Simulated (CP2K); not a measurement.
**C5H6 (SMILES C#CC(=C)C): BLYP-D3(BJ)/DZVP-MOLOPT-SR-GTH (core potential)**

Aim: the vertical ionisation energy of C5H6 at BLYP-D3(BJ)/DZVP-MOLOPT-SR-GTH (core potential), from 2 runs. 

The results are computed with CP2K 2026.2.

1 further run of the same task is left out (set aside as unsound or not needed).

**The experiment to reproduce.**

From NIST CCCBDB, for the gas: dipole moment 0.51 D.

The runs below are set against these values where they give the same quantity.

## (1) Starting point

C5H6 has 11 atoms, charge 0, and is taken as a singlet. As SMILES, `C#CC(=C)C`. The coordinates come from a PBE0-D4/def2-TZVP relaxation.

Bond lengths: C1–C2 1.203 Å, C2–C3 1.426 Å, C3–C4 1.335 Å, C3–C5 1.500 Å, C1–H6 1.064 Å, C4–H7 1.084 Å, C4–H8 1.082 Å, C5–H9 1.093 Å, C5–H10 1.093 Å, C5–H11 1.090 Å. Some angles: C1–C2–C3 177.6°, C2–C3–C4 120.8°, C2–C3–C5 116.1°, C4–C3–C5 123.1°, C2–C1–H6 179.2°, C3–C4–H7 120.7°, C3–C4–H8 121.4°, C3–C5–H9 110.6°, C3–C5–H10 110.6°, C3–C5–H11 110.8°.

## (2) The energy at BLYP-D3(BJ)/DZVP-MOLOPT-SR-GTH (core potential)

The input, calc.inp:

```
&GLOBAL
  PROJECT_NAME calc
  RUN_TYPE ENERGY
  PRINT_LEVEL MEDIUM
&END GLOBAL
&FORCE_EVAL
  METHOD QUICKSTEP
  &DFT
    BASIS_SET_FILE_NAME BASIS_MOLOPT
    POTENTIAL_FILE_NAME GTH_POTENTIALS
    &QS
      METHOD GPW
      EPS_DEFAULT 1.0E-10
    &END QS
    &MGRID
      CUTOFF 400
      REL_CUTOFF 50
      NGRIDS 4
    &END MGRID
    &POISSON
      PERIODIC NONE
      POISSON_SOLVER MULTIPOLE
    &END POISSON
    &SCF
      SCF_GUESS ATOMIC
      EPS_SCF 1.0E-06
      MAX_SCF 40
      &OT
        MINIMIZER DIIS
        PRECONDITIONER FULL_ALL
      &END OT
      &OUTER_SCF
        EPS_SCF 1.0E-06
        MAX_SCF 5
      &END OUTER_SCF
    &END SCF
    &XC
      &XC_FUNCTIONAL BLYP
      &END XC_FUNCTIONAL
      &VDW_POTENTIAL
        POTENTIAL_TYPE PAIR_POTENTIAL
        &PAIR_POTENTIAL
          TYPE DFTD3(BJ)
          PARAMETER_FILE_NAME dftd3.dat
          REFERENCE_FUNCTIONAL BLYP
          R_CUTOFF 15
        &END PAIR_POTENTIAL
      &END VDW_POTENTIAL
    &END XC
    &PRINT
      &MOMENTS
        PERIODIC F
        REFERENCE COM
        MAX_MOMENT 1
      &END MOMENTS
      &MO_CUBES
        NLUMO 1
        NHOMO -1
        WRITE_CUBE F
      &END MO_CUBES
      &HIRSHFELD OFF
      &END HIRSHFELD
    &END PRINT
  &END DFT
  &SUBSYS
    &CELL
      ABC 10.7 11.7 9.5
      PERIODIC NONE
    &END CELL
    &COORD
      UNIT bohr
      C     -2.5418706     3.3365004     1.9343237
      C     -1.4866475     1.5798110     0.9503433
      C     -0.1379500    -0.4495658    -0.1993661
      C     -1.3575792    -2.4745964    -1.0788446
      C      2.6767971    -0.1515560    -0.3456309
      H     -3.5014735     4.8768162     2.8007631
      H     -0.3305131    -4.0162349    -1.9524650
      H     -3.3926253    -2.6339003    -0.9459969
      H      3.4820094     0.0759670     1.5429614
      H      3.1722832     1.5401268    -1.4218299
      H      3.5415357    -1.7910824    -1.2455185
    &END COORD
    &TOPOLOGY
      &CENTER_COORDINATES
      &END CENTER_COORDINATES
    &END TOPOLOGY
    &KIND C
      BASIS_SET DZVP-MOLOPT-SR-GTH-q4
      POTENTIAL GTH-BLYP-q4
    &END KIND
    &KIND H
      BASIS_SET DZVP-MOLOPT-SR-GTH-q1
      POTENTIAL GTH-BLYP-q1
    &END KIND
  &END SUBSYS
&END FORCE_EVAL
```

The run is started by

```
OMP_NUM_THREADS=1 cp2k.psmp -i calc.inp -o calc.out
```

What it wrote:

```text
CP2K| version string:                                       CP2K version 2026.2
[...]
 GLOBAL| Method name                                                        CP2K
[...]
 GLOBAL| Run type                                                         ENERGY
[...]
 DFT| Spin restricted Kohn-Sham (RKS) calculation                            RKS
 DFT| Multiplicity                                                             1
[...]
 DFT| Charge                                                                   0
[...]
 FUNCTIONAL| BECKE88:
 FUNCTIONAL| LYP:
[...]
 QS| Method:                                                                 GPW
[...]
 QS| Density cutoff [a.u.]:                                                200.0
[...]
 QS| Relative density cutoff [a.u.]:                                        25.0
[...]
                             - Atoms:                                         11
[...]
                             - Spherical basis functions:                     95
[...]
 Number of electrons:                                                         26
[...]
     1 OT DIIS     0.15E+00    1.3     0.17613547       -29.2502953966 -2.93E+01
[...]
    39 OT DIIS     0.15E+00    1.4     0.00000100       -31.8136030303 -8.79E-11
  *** SCF run converged in    39 steps ***
[...]
  Overlap energy of the core charge distribution:               0.00001715084134
  Self energy of the core charge distribution:                -75.21778904190310
  Core Hamiltonian energy:                                     23.95330724069485
  Hartree energy:                                              30.14126643400931
  Exchange-correlation energy:                                -10.67380217254106
  Dispersion energy:                                           -0.01660264136863
  Total energy:                                               -31.81360303026730
[...]
                     Mulliken Population Analysis
 #  Atom  Element  Kind  Atomic population                           Net charge
       1     C        1          4.010424                             -0.010424
       2     C        1          3.982618                              0.017382
       3     C        1          3.992071                              0.007929
       4     C        1          4.092244                             -0.092244
       5     C        1          4.241259                             -0.241259
       6     H        2          0.986029                              0.013971
       7     H        2          0.959073                              0.040927
       8     H        2          0.955146                              0.044854
       9     H        2          0.924647                              0.075353
      10     H        2          0.924725                              0.075275
      11     H        2          0.931764                              0.068236
 # Total charge                             26.000000                 -0.000000
[...]
  Dipole moment [Debye]
    X=  0.4452510E+00 Y= -0.1318378E+00 Z= -0.1132248E+00  Total=      0.4779640
[...]
 HOMO - LUMO gap [eV] :    4.299361
 ENERGY| Total FORCE_EVAL ( QS ) energy [hartree]            -31.813603030267299
[...]
```

Run time: 56 s. Hardware: 1 thread of Arm Neoverse V1, shared host; peak memory 0.96 GiB.

## (3) The doublet cation

The input, molecule.xyz:

```xyz
11

C     -1.345100     1.765600     1.023600
C     -0.786700     0.836000     0.502900
C     -0.073000    -0.237900    -0.105500
C     -0.718400    -1.309500    -0.570900
C      1.416500    -0.080200    -0.182900
H     -1.852900     2.580700     1.482100
H     -0.174900    -2.125300    -1.033200
H     -1.795300    -1.393800    -0.500600
H      1.842600     0.040200     0.816500
H      1.678700     0.815000    -0.752400
H      1.874100    -0.947800    -0.659100
```

The input, qs.inp:

```
&GLOBAL
    PROJECT_NAME qs
    RUN_TYPE ENERGY
    PRINT_LEVEL MEDIUM
&END GLOBAL
&FORCE_EVAL
    METHOD QUICKSTEP
    &DFT
        BASIS_SET_FILE_NAME BASIS_MOLOPT
        POTENTIAL_FILE_NAME GTH_POTENTIALS
        CHARGE 1
        MULTIPLICITY 2
        UKS T
        &QS
            METHOD GPW
            EPS_DEFAULT 1.0E-10
        &END QS
        &MGRID
            CUTOFF 400
            REL_CUTOFF 50
            NGRIDS 4
        &END MGRID
        # no periodic images
        &POISSON
            PERIODIC NONE
            POISSON_SOLVER MULTIPOLE
        &END POISSON
        &SCF
            SCF_GUESS ATOMIC
            EPS_SCF 1.0E-06
            MAX_SCF 40
            &OT
                MINIMIZER DIIS
                PRECONDITIONER FULL_SINGLE_INVERSE
            &END OT
            &OUTER_SCF
                EPS_SCF 1.0E-06
                MAX_SCF 5
            &END OUTER_SCF
        &END SCF
        &XC
            &XC_FUNCTIONAL BLYP
            &END XC_FUNCTIONAL
            &VDW_POTENTIAL
                POTENTIAL_TYPE PAIR_POTENTIAL
                &PAIR_POTENTIAL
                    TYPE DFTD3(BJ)
                    PARAMETER_FILE_NAME dftd3.dat
                    REFERENCE_FUNCTIONAL BLYP
                    R_CUTOFF 15
                &END PAIR_POTENTIAL
            &END VDW_POTENTIAL
        &END XC
        # extra output
        &PRINT
            &MOMENTS
                PERIODIC F
                REFERENCE COM
                MAX_MOMENT 1
            &END MOMENTS
            &MO_CUBES
                NLUMO 5
                NHOMO -1
                WRITE_CUBE F
            &END MO_CUBES
            &HIRSHFELD OFF
            &END HIRSHFELD
        &END PRINT
    &END DFT
    &SUBSYS
        # box in angstrom
        &CELL
            ABC 10.7 11.7 9.5
            PERIODIC NONE
        &END CELL
        &TOPOLOGY
            COORD_FILE_NAME molecule.xyz
            COORD_FILE_FORMAT XYZ
            &CENTER_COORDINATES
            &END CENTER_COORDINATES
        &END TOPOLOGY
        &KIND C
            BASIS_SET DZVP-MOLOPT-SR-GTH-q4
            POTENTIAL GTH-BLYP-q4
        &END KIND
        &KIND H
            BASIS_SET DZVP-MOLOPT-SR-GTH-q1
            POTENTIAL GTH-BLYP-q1
        &END KIND
    &END SUBSYS
&END FORCE_EVAL
```

The run is started by

```
OMP_NUM_THREADS=1 cp2k.psmp qs.inp > qs.out
```

What it wrote, shortened:

```text
CP2K| version string:                                       CP2K version 2026.2
[...]
 GLOBAL| Method name                                                        CP2K
[...]
 GLOBAL| Run type                                                         ENERGY
[...]
 DFT| Spin unrestricted (spin-polarized) Kohn-Sham calculation               UKS
 DFT| Multiplicity                                                             2
[...]
 DFT| Charge                                                                   1
[...]
 FUNCTIONAL| BECKE88:
 FUNCTIONAL| LYP:
[...]
 QS| Method:                                                                 GPW
[...]
 QS| Density cutoff [a.u.]:                                                200.0
[...]
 QS| Relative density cutoff [a.u.]:                                        25.0
[...]
                             - Atoms:                                         11
[...]
                             - Spherical basis functions:                     95
[...]
 Number of electrons:                                                         13
[...]
     1 OT DIIS     0.80E-01    2.5     0.07329381       -29.0997546109 -2.91E+01
[...]
    17 OT DIIS     0.80E-01    2.9     0.00000086       -31.4967158746 -4.27E-10
  *** SCF run converged in    17 steps ***
[...]
  Overlap energy of the core charge distribution:               0.00001715084131
  Self energy of the core charge distribution:                -75.21778904190310
  Core Hamiltonian energy:                                     23.62001150000981
  Hartree energy:                                              30.47364320553470
  Exchange-correlation energy:                                -10.35599604782691
  Dispersion energy:                                           -0.01660264124502
  Total energy:                                               -31.49671587458922
[...]
                     Mulliken Population Analysis
 #  Atom  Element  Kind  Atomic population (alpha,beta) Net charge  Spin moment
       1     C        1         2.066443     1.727497     0.206060     0.338946
       2     C        1         1.954218     1.892551     0.153231     0.061667
       3     C        1         1.999845     1.890333     0.109821     0.109512
[...]
  Dipole moment [Debye]
    X= -0.7679840E+00 Y= -0.2066842E+00 Z= -0.2083995E-01  Total=      0.7955828
[...]
 HOMO - LUMO gap [eV] :    1.204137
 ENERGY| Total FORCE_EVAL ( QS ) energy [hartree]            -31.496715874589217
[...]
```

Run time: 2.8 min. Hardware: 1 thread of Arm Neoverse V1, shared host; peak memory 1.2 GiB.

## (4) What came out

At BLYP-D3(BJ)/DZVP-MOLOPT-SR-GTH (core potential):

| quantity | value |
| --- | --- |
| singlet C5H6: total energy | -31.81360 Eh |
| singlet C5H6: dipole moment | 0.48 D |
| singlet C5H6: HOMO energy | -5.54 eV |
| singlet C5H6: LUMO energy | -1.24 eV |
| singlet C5H6: HOMO–LUMO gap | 4.30 eV |
| singlet C5H6: dispersion energy | -43.59 kJ/mol |
| doublet cation: total energy | -31.49672 Eh |
| doublet cation: HOMO energy (highest over α and β) | -12.81 eV |
| doublet cation: LUMO energy (lowest over α and β) | -11.68 eV |
| doublet cation: dispersion energy | -43.59 kJ/mol |
| doublet cation: ⟨S²⟩ | 0.758 |
| vertical ionisation energy (to the doublet cation) | 8.623 eV |

In words: Removing an electron at fixed nuclei costs 8.62 eV (199 kcal/mol). −ε(HOMO) before ionisation, 5.54 eV, is 3.08 eV below this ionisation energy. At BLYP-D3(BJ)/DZVP-MOLOPT-SR-GTH: Experiment gives 0.51 D for the dipole moment (NIST CCCBDB), so the computed value is 0.03 D (6 %) too low.
